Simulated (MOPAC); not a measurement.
Input file for MOPAC: AM1 on H4O2 (a complex), monomers drawn apart or pushed together.

```
AM1 1SCF PRECISE CHARGE=0 THREADS=1
H4O2

O     -0.09233564 1     0.24595125 1     0.60454593 1
H      0.77791662 1     0.27314134 1     0.19175156 1
H     -0.55068712 1    -0.49808502 1     0.19858741 1
O      0.43368976 1    -0.64574156 1     4.92289894 1
H      0.27349464 1    -0.36968679 1     4.00620890 1
H      0.03802373 1     0.03972952 1     5.46906830 1
```

Program output:

```
*******************************************************************************
 **                                                                           **
 **                              MOPAC v23.2.5                                **
 **                                                                           **
 *******************************************************************************
 ** MOPAC's Digital Object Identifier: https://doi.org/10.5281/zenodo.6511958 **
 **                                                                           **
 ** Please cite the open-source release paper for use of this MOPAC version:  **
 ** J. E. Moussa and J. J. P. Stewart (2026)                                  **
 ** MOPAC: An open-source semiempirical molecular orbital program             **
 ** J. Open Source Softw., 11(119), 8025, https://doi.org/10.21105/joss.08025 **
 *******************************************************************************

                              AM1 CALCULATION RESULTS

 *******************************************************************************
 *  AM1        - The AM1 Hamiltonian to be used
 *
 *
 *
 *                 CHARGE ON SYSTEM = 0
 *
 *
 *
 *  PRECISE    - TIGHTER CRITERIA TO BE USED
 *  1SCF       - DO 1 SCF AND THEN STOP
 *  THREADS=1  - MULTI-THREADING NOT USED
 *  T=         - A TIME OF 172800.0 SECONDS REQUESTED
 *  DUMP=N     - RESTART FILE WRITTEN EVERY 7200.0 SECONDS REQUESTED
 *******************************************************************************
AM1 1SCF PRECISE CHARGE=0 THREADS=1
 H4O2

   ATOM   CHEMICAL          X               Y               Z
  NUMBER   SYMBOL      (ANGSTROMS)     (ANGSTROMS)     (ANGSTROMS)

     1       O         -0.09233564  *   0.24595125  *   0.60454593  *
     2       H          0.77791662  *   0.27314134  *   0.19175156  *
     3       H         -0.55068712  *  -0.49808502  *   0.19858741  *
     4       O          0.43368976  *  -0.64574156  *   4.92289894  *
     5       H          0.27349464  *  -0.36968679  *   4.00620890  *
     6       H          0.03802373  *   0.03972952  *   5.46906830  *



          CARTESIAN COORDINATES

    NO.       ATOM           X           Y           Z

     1         O         -0.0923      0.2460      0.6045
     2         H          0.7779      0.2731      0.1918
     3         H         -0.5507     -0.4981      0.1986
     4         O          0.4337     -0.6457      4.9229
     5         H          0.2735     -0.3697      4.0062
     6         H          0.0380      0.0397      5.4691

  H: (AM1): M.J.S. DEWAR ET AL, J. AM. CHEM. SOC. 107 3902-3909 (1985)
  O: (AM1): M.J.S. DEWAR ET AL, J. AM. CHEM. SOC. 107 3902-3909 (1985)

           Empirical Formula: H4 O2  =     6 atoms



      MOLECULAR POINT GROUP   :   Cs


      RHF CALCULATION, NO. OF DOUBLY OCCUPIED LEVELS = 8


 -------------------------------------------------------------------------------
 AM1 1SCF PRECISE CHARGE=0 THREADS=1
 H4O2



     1SCF WAS SPECIFIED, SO BFGS WAS NOT USED
     SCF FIELD WAS ACHIEVED


                              AM1 CALCULATION
                                                       MOPAC v23.2.5 Linux




          FINAL HEAT OF FORMATION =       -119.05440 KCAL/MOL =    -498.12361 KJ/MOL


          COSMO AREA              =         84.63 SQUARE ANGSTROMS
          COSMO VOLUME            =         53.41 CUBIC ANGSTROMS

          IONIZATION POTENTIAL    =         12.257454 EV
          HOMO LUMO ENERGIES (EV) =        -12.257  4.199
          NO. OF FILLED LEVELS    =          8
          MOLECULAR WEIGHT        =         36.0304         POINT GROUP:  Cs

          MOLECULAR DIMENSIONS (Angstroms)

            Atom       Atom       Distance
            H     6    H     2     5.33404
            H     3    O     4     1.63159
            O     1    H     3     0.74173


          SCF CALCULATIONS        =          1





   ATOM   CHEMICAL          X               Y               Z
  NUMBER   SYMBOL      (ANGSTROMS)     (ANGSTROMS)     (ANGSTROMS)

     1       O         -0.09233564  *   0.24595125  *   0.60454593  *
     2       H          0.77791662  *   0.27314134  *   0.19175156  *
     3       H         -0.55068712  *  -0.49808502  *   0.19858741  *
     4       O          0.43368976  *  -0.64574156  *   4.92289894  *
     5       H          0.27349464  *  -0.36968679  *   4.00620890  *
     6       H          0.03802373  *   0.03972952  *   5.46906830  *

                             CARTESIAN COORDINATES

   1    O       -0.092335640     0.245951250     0.604545930
   2    H        0.777916620     0.273141340     0.191751560
   3    H       -0.550687120    -0.498085020     0.198587410
   4    O        0.433689760    -0.645741560     4.922898940
   5    H        0.273494640    -0.369686790     4.006208900
   6    H        0.038023730     0.039729520     5.469068300


           Empirical Formula: H4 O2  =     6 atoms



      MOLECULAR POINT GROUP   :   Cs


                  EIGENVALUES
 -36.48992 -36.11201 -18.42307 -18.04168 -14.98058 -14.64684 -12.60020 -12.25745
   4.19862   4.53375   6.14358   6.44710


              NET ATOMIC CHARGES AND DIPOLE CONTRIBUTIONS

  ATOM NO.   TYPE          CHARGE      No. of ELECS.   s-Pop       p-Pop
    1          O          -0.394886        6.3949     1.86048     4.53441
    2          H           0.197448        0.8026     0.80255
    3          H           0.197448        0.8026     0.80255
    4          O          -0.394206        6.3942     1.86188     4.53233
    5          H           0.200857        0.7991     0.79914
    6          H           0.193337        0.8067     0.80666
 DIPOLE           X         Y         Z       TOTAL
 POINT-CHG.    -0.131     0.223    -1.154     1.183
 HYBRID        -0.093     0.158    -0.769     0.790
 SUM           -0.224     0.381    -1.923     1.973


          ATOMIC ORBITAL ELECTRON POPULATIONS

     Atom    s        px        py        pz
    1  O   1.86048   1.30893   1.54783   1.67765
    2  H   0.80255
    3  H   0.80255
    4  O   1.86188   1.83212   1.49705   1.20316
    5  H   0.79914
    6  H   0.80666

 **********************
 *                    *
 * JOB ENDED NORMALLY *
 *                    *
 **********************




 == MOPAC DONE ==
```

The run finished.

Cost: about 0.020 core-seconds (a rough figure).
